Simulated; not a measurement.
# BSi₂H (singlet): wave-function methods side by side at a displaced geometry (v1), cc-pVDZ, part 2 of 2

Gaussian basis; cc-pVDZ, core rule «outside noble gas», up to 11 orbitals frozen.

### Step 8. CCSDT(Q) on UHF

in.yaml reads:

```yaml
crystal:
  periodic: [false, false, false]
  atoms:
    - {symbol: Si, position_ang: [0.002337, -0.001845, -2.600379]}
    - {symbol: B, position_ang: [0.001504, -0.017987, -0.775032]}
    - {symbol: Si, position_ang: [0.049468, 0.041323, 0.933955]}
    - {symbol: H, position_ang: [-0.053309, -0.021491, 2.441457]}
basis:
  gaussian: {orbitals: cc-pVDZ}
magnetization: {spin_polarized: true, initial_magnetization: 0}
correlation: {method: ccsdt_q, electrons: outside_noble_gas}
```

Run with:

```
dft run in.yaml --threads 1 --pin off --events-out ev --progress --plain --max-ram 2393MiB
```

Standard output, cut to the lines that bear on the results:

```text
Functional definition: HF
  name "HF"
  cite "Fock, Z. Phys. 61, 126 (1930) doi:10.1007/BF01340294"
  parent pbe
[...]
996 factors; integrals over basis functions are off by at most 1.4e-7 eV
[...]
mean field -16407.07156370 eV, -602.9487588533 hartree, gradient 2.8e-6 eV, S^2 1.235189; 25 other end points of the search recorded, 0 dependent functions left out
determinant -16407.07156370 eV, -602.9487588533 hartree, with singles and doubles -16414.31369032 eV, -603.2149020979 hartree
determinant -16406.61042091 eV, -602.9318121686 hartree, with singles and doubles -16414.35458176 eV, -603.2164048304 hartree
determinant -16405.93385513 eV, -602.9069488346 hartree, with singles and doubles -16412.81398567 eV, -603.1597889685 hartree
determinant -16405.88393059 eV, -602.9051141418 hartree, with singles and doubles -16412.77757719 eV, -603.1584509814 hartree
[...]
determinant -16407.07156370 eV, -602.9487588533 hartree, with singles and doubles -16414.34744287 eV, -603.2161424811 hartree
determinant -16406.61042091 eV, -602.9318121686 hartree, with singles and doubles -16414.37712074 eV, -603.2172331229 hartree
determinant -16406.38938174 eV, -602.9236891287 hartree, with singles and doubles -16414.37424524 eV, -603.2171274503 hartree
11 core orbitals not correlated: weight in the atoms' cores, before any rotation towards them, 1.000 or more for the frozen orbitals, at most 0.000 for the correlated occupied ones
reference -16407.07156370 eV, -602.9487588533 hartree; 6, 6 occupied and 38, 38 virtual orbitals, 996 factors
second order -5.80008163 eV of doubles, -0.00000000 eV of singles
cycle   1  -6.49728351 eV  change   -7.0e-1 eV  update   1.3e-1
[...]
cycle  26  -7.96599392 eV  change    7.1e-8 eV  update   1.1e-6
perturbative correction -0.11724254 eV, -0.0043085840 hartree
Total energy: -16415.15480016 eV, -603.2458123144 hartree
```

Wall time 2.4 min (1 thread of Arm Neoverse V2, shared host); peak memory 0.66 GiB.

From the report: ⟨S²⟩ of the determinant 1.235 (pure singlet: 0.00); correlation -8.0832 eV; T1 0.131; largest double amplitude 0.20. The determinant is far from a pure spin state, so its energy mixes those of several spin states (harmless only where they are near-degenerate, as at dissociation).

### Step 9. CASSCF and MRCISD+Q, 8 electrons in 8 orbitals

Changes to in.yaml since step 8:

```diff
@@ -9,3 +9,2 @@
   gaussian: {orbitals: cc-pVDZ}
-magnetization: {spin_polarized: true, initial_magnetization: 0}
-correlation: {method: ccsdt_q, electrons: outside_noble_gas}
+correlation: {method: fic_mrcisd_q, electrons: outside_noble_gas, active_space: {window: {electrons: 8, orbitals: 8}}}
```

Same command.

Standard output, cut to the lines that bear on the results:

```text
Functional definition: HF
  name "HF"
  cite "Fock, Z. Phys. 61, 126 (1930) doi:10.1007/BF01340294"
  parent pbe
[...]
545 factors; integrals over basis functions are off by at most 1.2e-3 eV
[...]
mean field -16406.38935594 eV, -602.9236881808 hartree, gradient 1.1e-6 eV, S^2 0.000000; 4 other end points of the search recorded, 0 dependent functions left out; unrestricted orbitals would lower it
reference -16406.38935594 eV, -602.9236881808 hartree; 17, 17 occupied and 38, 38 virtual orbitals, 545 factors
state -16408.96506251 eV, -603.0183436512 hartree
contracted CI cycle   1: correlation 0.00000000 eV, 0.0000000000 hartree, residual 1.59e1 eV
contracted CI cycle   2: correlation -5.01888408 eV, -0.1844405880 hartree, residual 3.42e0 eV
contracted CI cycle   3: correlation -5.26936212 eV, -0.1936454862 hartree, residual 1.00e0 eV
[...]
contracted CI cycle   3: correlation -5.30496743 eV, -0.1949539571 hartree, residual 1.12e0 eV
contracted CI cycle   4: correlation -5.33252652 eV, -0.1959667349 hartree, residual 4.07e-1 eV
contracted CI cycle   5: correlation -5.33608823 eV, -0.1960976255 hartree, residual 1.53e-1 eV
contracted CI cycle   6: correlation -5.33658906 eV, -0.1961160307 hartree, residual 5.57e-2 eV
contracted CI cycle   7: correlation -5.33665753 eV, -0.1961185468 hartree, residual 2.10e-2 eV
contracted CI cycle   8: correlation -5.33666731 eV, -0.1961189063 hartree, residual 7.99e-3 eV
contracted CI cycle   9: correlation -5.33666873 eV, -0.1961189583 hartree, residual 2.94e-3 eV
contracted CI cycle  10: correlation -5.33666892 eV, -0.1961189655 hartree, residual 1.01e-3 eV
state -16408.91394927 eV, -603.0164652744 hartree; corrected -16414.94014572 eV, -603.2379239091 hartree
state -16408.96506251 eV, -603.0183436512 hartree; corrected -16414.97370470 eV, -603.2391571789 hartree
[...]
Total energy: -16414.97370470 eV, -603.2391571789 hartree
```

Run time: 27 s. Hardware: 1 thread of Arm Neoverse V2, shared host; peak memory 0.3 GiB.

From the report: 4,900 determinants; active occupations 1.97, 1.97, 1.88, 1.88, 0.12, 0.12, 0.05, 0.01.

### Step 10. CASSCF and MRCISD+Q(relaxed), 8 electrons in 8 orbitals

Changes to in.yaml since step 9:

```diff
@@ -9,2 +9,2 @@
   gaussian: {orbitals: cc-pVDZ}
-correlation: {method: fic_mrcisd_q, electrons: outside_noble_gas, active_space: {window: {electrons: 8, orbitals: 8}}}
+correlation: {method: fic_mrcisd_q_relaxed, electrons: outside_noble_gas, active_space: {window: {electrons: 8, orbitals: 8}}}
```

Launched as before.

Standard output, cut to the lines that bear on the results:

```text
Functional definition: HF
  name "HF"
  cite "Fock, Z. Phys. 61, 126 (1930) doi:10.1007/BF01340294"
  parent pbe
[...]
545 factors; integrals over basis functions are off by at most 1.2e-3 eV
[...]
mean field -16406.38935594 eV, -602.9236881808 hartree, gradient 1.1e-6 eV, S^2 0.000000; 4 other end points of the search recorded, 0 dependent functions left out; unrestricted orbitals would lower it
reference -16406.38935594 eV, -602.9236881808 hartree; 17, 17 occupied and 38, 38 virtual orbitals, 545 factors
state -16408.96506251 eV, -603.0183436512 hartree
contracted CI cycle   1: correlation 0.00000000 eV, 0.0000000000 hartree, residual 1.59e1 eV
contracted CI cycle   2: correlation -5.01888408 eV, -0.1844405880 hartree, residual 3.52e0 eV
contracted CI cycle   3: correlation -5.28077439 eV, -0.1940648795 hartree, residual 1.19e0 eV
[...]
contracted CI cycle   6: correlation -5.37945570 eV, -0.1976913507 hartree, residual 1.54e-1 eV
contracted CI cycle   7: correlation -5.38001908 eV, -0.1977120547 hartree, residual 7.28e-2 eV
contracted CI cycle   8: correlation -5.38013591 eV, -0.1977163478 hartree, residual 4.21e-2 eV
contracted CI cycle   9: correlation -5.38017826 eV, -0.1977179041 hartree, residual 2.01e-2 eV
contracted CI cycle  10: correlation -5.38018757 eV, -0.1977182465 hartree, residual 1.02e-2 eV
contracted CI cycle  11: correlation -5.38018995 eV, -0.1977183339 hartree, residual 4.89e-3 eV
contracted CI cycle  12: correlation -5.38019054 eV, -0.1977183554 hartree, residual 2.41e-3 eV
contracted CI cycle  13: correlation -5.38019068 eV, -0.1977183605 hartree, residual 1.13e-3 eV
state -16408.91394927 eV, -603.0164652744 hartree; corrected -16415.00609857 eV, -603.2403476318 hartree
state -16408.96506251 eV, -603.0183436512 hartree; corrected -16415.01003472 eV, -603.2404922824 hartree
[...]
Total energy: -16415.01003472 eV, -603.2404922824 hartree
```

Wall time 29 s (1 thread of Arm Neoverse V2, shared host); peak memory 0.31 GiB.

From the report: 4,900 determinants; active occupations 1.97, 1.97, 1.88, 1.88, 0.12, 0.12, 0.05, 0.01.

### Step 11. CASSCF and NEVPT2, 8 electrons in 8 orbitals

Changes to in.yaml since step 10:

```diff
@@ -9,2 +9,2 @@
   gaussian: {orbitals: cc-pVDZ}
-correlation: {method: fic_mrcisd_q_relaxed, electrons: outside_noble_gas, active_space: {window: {electrons: 8, orbitals: 8}}}
+correlation: {method: sc_nevpt2, electrons: outside_noble_gas, active_space: {window: {electrons: 8, orbitals: 8}}}
```

Launched as before.

Standard output, cut to the lines that bear on the results:

```text
Functional definition: HF
  name "HF"
  cite "Fock, Z. Phys. 61, 126 (1930) doi:10.1007/BF01340294"
  parent pbe
[...]
545 factors; integrals over basis functions are off by at most 1.2e-3 eV
[...]
mean field -16406.38935594 eV, -602.9236881808 hartree, gradient 1.1e-6 eV, S^2 0.000000; 4 other end points of the search recorded, 0 dependent functions left out; unrestricted orbitals would lower it
reference -16406.38935594 eV, -602.9236881808 hartree; 17, 17 occupied and 38, 38 virtual orbitals, 545 factors
state -16408.96506251 eV, -603.0183436512 hartree
state -16408.96506251 eV, -603.0183436512 hartree; corrected -16413.59134832 eV, -603.1883565189 hartree
state -16408.91394927 eV, -603.0164652744 hartree
state -16408.91394927 eV, -603.0164652744 hartree; corrected -16413.52168319 eV, -603.1857963725 hartree
state -16408.96506251 eV, -603.0183436512 hartree; corrected -16413.59134832 eV, -603.1883565189 hartree
[...]
Total energy: -16413.59134832 eV, -603.1883565189 hartree
```

It took 21 s on 1 thread of Arm Neoverse V2, shared host.

From the report: 4,900 determinants; active occupations 1.97, 1.97, 1.88, 1.88, 0.12, 0.12, 0.05, 0.01.

### Step 12. Misses and costs

No level here is safe as a reference; RCCSDT(Q) serves as a yardstick only. Rows without a time come out of other runs: HF, MP2 and CCSD of CCSD(T), CCSDT of CCSDT(Q), CASSCF and MRCISD of the multireference runs.

Differences are taken before rounding.

| method | energy from the lowest RHF (kcal/mol) | from RCCSDT(Q) (kcal/mol) | time |
| --- | --- | --- | --- |
| RHF | 0.00 | +201.81 |  |
| UHF | -15.73 | +186.08 |  |
| RMP2 | -168.71 | +33.10 |  |
| UMP2 | -149.48 | +52.33 |  |
| CISD | -160.59 | +41.22 | 1.6 s |
| RCCSD | -184.14 | +17.66 |  |
| UCCSD | -183.52 | +18.29 |  |
| RCCSD(T) | -198.89 | +2.92 | 2.4 s |
| UCCSD(T) | -195.02 | +6.79 | 21 s |
| BCCD(T) | -198.98 | +2.83 | 1.7 s |
| RCCSDT | -199.59 | +2.22 |  |
| UCCSDT | -199.43 | +2.38 |  |
| RCCSDT(Q) | -201.81 | 0 | 29 s |
| UCCSDT(Q) | -202.14 | -0.33 | 2.4 min |
| CASSCF frontier | -59.40 | +142.41 |  |
| NEVPT2 frontier | -166.08 | +35.73 | 21 s |
| MRCISD frontier | -181.54 | +20.27 |  |
| MRCISD+Q frontier | -197.96 | +3.85 | 27 s |
| MRCISD+Q(relaxed) frontier | -198.80 | +3.01 | 29 s |

Among the levels timed on like hardware and quicker than the yardstick, those that no quicker one beats, quickest first: CISD (1.6 s, +41.22 kcal/mol); BCCD(T) (1.7 s, +2.83 kcal/mol).

### Step 13. What came out

This closing draws on all 2 parts.

```
                                 quantity            value
            RCCSDT(Q) from the RHF energy       -8.7513 eV
                      RMP2 from RCCSDT(Q)  +33.10 kcal/mol
                      UMP2 from RCCSDT(Q)  +52.33 kcal/mol
                     RCCSD from RCCSDT(Q)  +17.66 kcal/mol
                  RCCSD(T) from RCCSDT(Q)   +2.92 kcal/mol
                  UCCSD(T) from RCCSDT(Q)   +6.79 kcal/mol
                 UCCSDT(Q) from RCCSDT(Q)   -0.33 kcal/mol
           NEVPT2 frontier from RCCSDT(Q)  +35.73 kcal/mol
         MRCISD+Q frontier from RCCSDT(Q)   +3.85 kcal/mol
MRCISD+Q(relaxed) frontier from RCCSDT(Q)   +3.01 kcal/mol
                            T1 diagnostic            0.027
```

What this shows: RCCSD(T) misses by +2.92 kcal/mol, 1.4 % of the correlation energy. CCSD(T) misses by +2.92 kcal/mol on the restricted determinant and by +6.79 kcal/mol on the unrestricted one; the two need not hold the same state or core. Warnings: restricted reference is unstable; spin contamination; large T1 diagnostic.
